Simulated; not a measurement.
# SiH+ (quintet): one geometry, many settings

Aim: run SiH+ (quintet) at one geometry under a spread of methods and options, and see what each costs and gives.

Program: an electronic-structure code, Gaussian basis. Level of theory: the settings change from run to run. These are calculated values, not measurements.

20 further runs of the same task are left out: 3 for a known fault of the program, 6 that didn't finish, 11 set aside as unsound or not needed.

## (1) What is computed

The geometry is a PBE0/def2-TZVP stationary point (not a proven minimum) of the parent state, kept for this charge and spin.

2 atoms, charge 1, spin multiplicity 5.

Atoms are counted from 1 here; the program's logs count them from 0.

Bond lengths: Si1–H2 1.500 Å.

## (2) FCI/STO-3G

in.yaml reads:

```yaml
crystal:
  periodic: [false, false, false]
  atoms:
    - {symbol: Si, position_ang: [0.000000, 0.000000, 0.000000]}
    - {symbol: H, position_ang: [0.000000, 0.000000, 1.499536]}
basis:
  gaussian: {orbitals: STO-3G}
total_charge: 1
magnetization: {spin_polarized: false, initial_magnetization: 4}
correlation: {method: fci, electrons: all}
scf: {lower_state_search: full}
output: {forces: true}
```

Started as:

```console
$ dft run in.yaml --threads 1 --pin off --events-out ev --progress --plain --max-ram 2393MiB
```

What it wrote:

```text
Functional definition: HF
  name "HF"
  cite "Fock, Z. Phys. 61, 126 (1930) doi:10.1007/BF01340294"
  parent pbe
  exchange = exact_x
  correlation = 0
144 factors; integrals over basis functions are off by at most 2.3e-8 eV
mean field evaluation 1: about -7771.3621 eV, gradient 4.6e0 eV
mean field evaluation 2: about -7771.3676 eV, gradient 4.7e0 eV
mean field evaluation 4: about -7771.6440 eV, gradient 3.0e-2 eV
mean field evaluation 8: about -7771.6438 eV, gradient 5.7e-6 eV
mean field evaluation 16: about -7771.2162 eV, gradient 5.3e0 eV
mean field evaluation 32: about -7663.5862 eV, gradient 1.9e1 eV
mean field -7771.64378879 eV, -285.6026414285 hartree, gradient 5.7e-6 eV, S^2 6.000000; 3 other end points of the search recorded, 0 dependent functions left out
reference -7771.64378879 eV, -285.6026414285 hartree; 9, 5 occupied and 1, 5 virtual orbitals, 144 factors
state -7771.69152947 eV, -285.6043958664 hartree
the calculation of the forces begins
Total energy: -7771.69152947 eV, -285.6043958664 hartree
Atom 0 at     0.000000     0.000000     0.000000 Å, force    -0.000000    -0.000000    -5.089065 eV/Å
Atom 1 at     0.000000     0.000000     1.499536 Å, force     0.000000     0.000000     5.089065 eV/Å
Dipole moment:     0.000000     0.000000     0.395061 e Å
```

It took 0.42 s on 1 thread of Arm Neoverse V1, shared host.

From the report: 720 determinants, symmetry A2.

## (3) BCCD(T) on ROHF/6-31G*

in.yaml reads:

```yaml
crystal:
  periodic: [false, false, false]
  atoms:
    - {symbol: Si, position_ang: [0.000000, 0.000000, 0.000000]}
    - {symbol: H, position_ang: [0.000000, 0.000000, 1.499536]}
basis:
  gaussian: {orbitals: "6-31G*"}
total_charge: 1
magnetization: {spin_polarized: false, initial_magnetization: 4}
correlation: {method: bccd_t, electrons: outside_noble_gas}
```

Same command.

What it wrote (excerpt; [...] marks lines left out):

```text
Functional definition: HF
  name "HF"
  cite "Fock, Z. Phys. 61, 126 (1930) doi:10.1007/BF01340294"
  parent pbe
[...]
197 factors; integrals over basis functions are off by at most 9.9e-4 eV
[...]
mean field -7860.88309293 eV, -288.8821253673 hartree, gradient 1.5e-6 eV, S^2 6.000000; 0 other end points of the search recorded, 0 dependent functions left out
5 core orbitals not correlated: weight in the atoms' cores, before any rotation towards them, 1.000 or more for the frozen orbitals, at most 0.000 for the correlated occupied ones
reference -7860.88309293 eV, -288.8821253673 hartree; 4, 0 occupied and 12, 16 virtual orbitals, 197 factors
second order -0.26759379 eV of doubles, -0.00000001 eV of singles
cycle   1  -0.34553273 eV  change   -7.8e-2 eV  update   2.2e-2
[...]
cycle   7  -0.37978847 eV  change    1.6e-6 eV  update   6.9e-7
perturbative correction -0.00158027 eV, -0.0000580738 hartree
Total energy: -7861.26446167 eV, -288.8961404098 hartree
```

Run time: 0.24 s. Hardware: 1 thread of Arm Neoverse V1, shared host.

From the report: correlation -0.3814 eV; largest double amplitude 0.05.

## (4) CCSD on UHF/cc-pVTZ

in.yaml reads:

```yaml
crystal:
  periodic: [false, false, false]
  atoms:
    - {symbol: Si, position_ang: [0.000000, 0.000000, 0.000000]}
    - {symbol: H, position_ang: [0.000000, 0.000000, 1.499536]}
basis:
  gaussian: {orbitals: cc-pVTZ}
total_charge: 1
magnetization: {spin_polarized: true, initial_magnetization: 4}
correlation: {method: ccsd, electrons: valence}
```

The command is unchanged.

What it wrote (excerpt; [...] marks lines left out):

```text
Functional definition: HF
  name "HF"
  cite "Fock, Z. Phys. 61, 126 (1930) doi:10.1007/BF01340294"
  parent pbe
[...]
280 factors; integrals over basis functions are off by at most 9.1e-4 eV
[...]
mean field -7861.76721358 eV, -288.9146162017 hartree, gradient 5.2e-6 eV, S^2 6.000053; 0 other end points of the search recorded, 0 dependent functions left out
5 core orbitals not correlated: weight in the atoms' cores, before any rotation towards them, 1.000 or more for the frozen orbitals, at most 0.000 for the correlated occupied ones
reference -7861.76721358 eV, -288.9146162017 hartree; 4, 0 occupied and 39, 43 virtual orbitals, 280 factors
second order -0.47403091 eV of doubles, -0.00000000 eV of singles
cycle   1  -0.60867118 eV  change   -1.3e-1 eV  update   3.3e-2
[...]
cycle   8  -0.67837108 eV  change   -7.8e-7 eV  update   3.1e-7
Total energy: -7862.44558466 eV, -288.9395458792 hartree
```

It took 0.39 s on 1 thread of Arm Neoverse V1, shared host.

From the report: ⟨S²⟩ of the determinant 6.000 (pure quintet: 6.00); correlation -0.6784 eV; T1 0.009; largest double amplitude 0.07.

## (5) CASSCF(4,8)/6-31++G**

in.yaml reads:

```yaml
crystal:
  periodic: [false, false, false]
  atoms:
    - {symbol: Si, position_ang: [0.000000, 0.000000, 0.000000]}
    - {symbol: H, position_ang: [0.000000, 0.000000, 1.499536]}
basis:
  gaussian: {orbitals: "6-31++G**"}
total_charge: 1
magnetization: {spin_polarized: false, initial_magnetization: 4}
correlation: {active_space: {window: {electrons: 4, orbitals: 8}}}
output: {forces: true}
```

Launched as before.

What it wrote:

```text
Functional definition: HF
  name "HF"
  cite "Fock, Z. Phys. 61, 126 (1930) doi:10.1007/BF01340294"
  parent pbe
  exchange = exact_x
  correlation = 0
248 factors; integrals over basis functions are off by at most 6.7e-4 eV
mean field evaluation 1: about -7860.1441 eV, gradient 7.9e0 eV
mean field evaluation 2: about -7860.1544 eV, gradient 7.9e0 eV
mean field evaluation 4: about -7861.0055 eV, gradient 5.2e-1 eV
mean field evaluation 8: about -7861.0089 eV, gradient 3.2e-4 eV
mean field -7861.00886040 eV, -288.8867472363 hartree, gradient 1.5e-6 eV, S^2 6.000000; 0 other end points of the search recorded, 0 dependent functions left out
reference -7861.00886040 eV, -288.8867472363 hartree; 9, 5 occupied and 20, 24 virtual orbitals, 248 factors
state -7861.19795701 eV, -288.8936964088 hartree
the calculation of the forces begins
Total energy: -7861.19795701 eV, -288.8936964088 hartree
Atom 0 at     0.000000     0.000000     0.000000 Å, force    -0.000000    -0.000000    -4.465262 eV/Å
Atom 1 at     0.000000     0.000000     1.499536 Å, force     0.000000     0.000000     4.465262 eV/Å
Dipole moment:     0.000000     0.000000     0.404870 e Å
```

Run time: 0.75 s. Hardware: 1 thread of Arm Neoverse V1, shared host.

From the report: 70 determinants; active occupations 1.00, 1.00, 1.00, 1.00, 0.00, 0.00, 0.00, 0.00.

## (6) CCSDT(Q) on ROHF/cc-pVTZ

in.yaml reads:

```yaml
crystal:
  periodic: [false, false, false]
  atoms:
    - {symbol: Si, position_ang: [0.000000, 0.000000, 0.000000]}
    - {symbol: H, position_ang: [0.000000, 0.000000, 1.499536]}
basis:
  gaussian: {orbitals: cc-pVTZ}
total_charge: 1
magnetization: {spin_polarized: false, initial_magnetization: 4}
correlation: {method: ccsdt_q, electrons: valence}
```

Launched as before.

What it wrote (excerpt; [...] marks lines left out):

```text
Functional definition: HF
  name "HF"
  cite "Fock, Z. Phys. 61, 126 (1930) doi:10.1007/BF01340294"
  parent pbe
[...]
521 factors; integrals over basis functions are off by at most 2.3e-7 eV
[...]
mean field -7861.76306987 eV, -288.9144639232 hartree, gradient 2.3e-6 eV, S^2 6.000000; 0 other end points of the search recorded, 0 dependent functions left out
5 core orbitals not correlated: weight in the atoms' cores, before any rotation towards them, 1.000 or more for the frozen orbitals, at most 0.000 for the correlated occupied ones
reference -7861.76306987 eV, -288.9144639232 hartree; 4, 0 occupied and 39, 43 virtual orbitals, 521 factors
second order -0.47412341 eV of doubles, -0.00000002 eV of singles
cycle   1  -0.60878294 eV  change   -1.3e-1 eV  update   3.3e-2
[...]
cycle  10  -0.69092382 eV  change    6.2e-8 eV  update   4.3e-8
perturbative correction -0.00002439 eV, -0.0000008962 hartree
Total energy: -7862.45401807 eV, -288.9398558014 hartree
```

Wall time 4.5 s (1 thread of Arm Neoverse V1, shared host).

From the report: correlation -0.6909 eV; T1 0.009; largest double amplitude 0.07.

## (7) CCSD on UHF/cc-pVTZ

Edit in.yaml of step 6 so:

```diff
@@ -8,3 +8,5 @@
 total_charge: 1
-magnetization: {spin_polarized: false, initial_magnetization: 4}
-correlation: {method: ccsdt_q, electrons: valence}
+magnetization: {spin_polarized: true, initial_magnetization: 4}
+correlation: {method: ccsd, electrons: all}
+accuracy: high
+output: {forces: true}
```

Same command.

What it wrote (excerpt; [...] marks lines left out):

```text
Functional definition: HF
  name "HF"
  cite "Fock, Z. Phys. 61, 126 (1930) doi:10.1007/BF01340294"
  parent pbe
[...]
630 factors; integrals over basis functions are off by at most 3.4e-9 eV
[...]
mean field -7861.76721820 eV, -288.9146163717 hartree, gradient 2.9e-8 eV, S^2 6.000053; 0 other end points of the search recorded, 0 dependent functions left out
reference -7861.76721820 eV, -288.9146163717 hartree; 9, 5 occupied and 39, 43 virtual orbitals, 630 factors
second order -1.90519584 eV of doubles, -0.00000000 eV of singles
cycle   1  -2.05386975 eV  change   -1.5e-1 eV  update   3.3e-2
[...]
cycle  14  -2.13368405 eV  change    1.1e-9 eV  update   1.6e-9
[...]
Total energy: -7863.90090225 eV, -288.9930278144 hartree
Atom 0 at     0.000000     0.000000     0.000000 Å, force     0.000000    -0.000000    -4.450578 eV/Å
Atom 1 at     0.000000     0.000000     1.499536 Å, force    -0.000000     0.000000     4.450578 eV/Å
Dipole moment:    -0.000000    -0.000000     0.314056 e Å
```

It took 8.5 s on 1 thread of Arm Neoverse V1, shared host.

From the report: ⟨S²⟩ of the determinant 6.000 (pure quintet: 6.00); correlation -2.1337 eV; T1 0.005; largest double amplitude 0.07.

## (8) The runs in one table

Where basis and cores are those of an earlier FCI/cc-pVTZ run (-7862.4543 eV), and the state is the same kind, the miss against it is given.

| level | correlated | functions | energy (eV) | from FCI (meV) | time |
| --- | --- | --- | --- | --- | --- |
| FCI/STO-3G | all | 10 | -7771.6915 |  | 0.42 s |
| BCCD(T) on ROHF/6-31G* | outside noble gas | 21 | -7861.2645 |  | 0.24 s |
| CCSD on UHF/cc-pVTZ | valence | 48 | -7862.4456 | 8.7 | 0.39 s |
| CASSCF(4,8)/6-31++G** |  | 29 | -7861.1980 |  | 0.75 s |
| CCSDT(Q) on ROHF/cc-pVTZ | valence | 48 | -7862.4540 | 0.2 | 4.5 s |
| CCSD on UHF/cc-pVTZ | all | 48 | -7863.9009 |  | 8.5 s |

## (9) Summary of results

```
quantity                           value
    runs                               6
quickest  BCCD(T) on ROHF/6-31G*, 0.24 s
 slowest      CCSD on UHF/cc-pVTZ, 8.5 s
```

In words: Total energies in different bases, with other cores or another treatment of relativity can't be set against each other. CCSD on UHF/cc-pVTZ took 36 times as long as BCCD(T) on ROHF/6-31G*; the jobs differ in more than the method. Among the correlated runs with a miss given, it spans +0 to +9 meV.
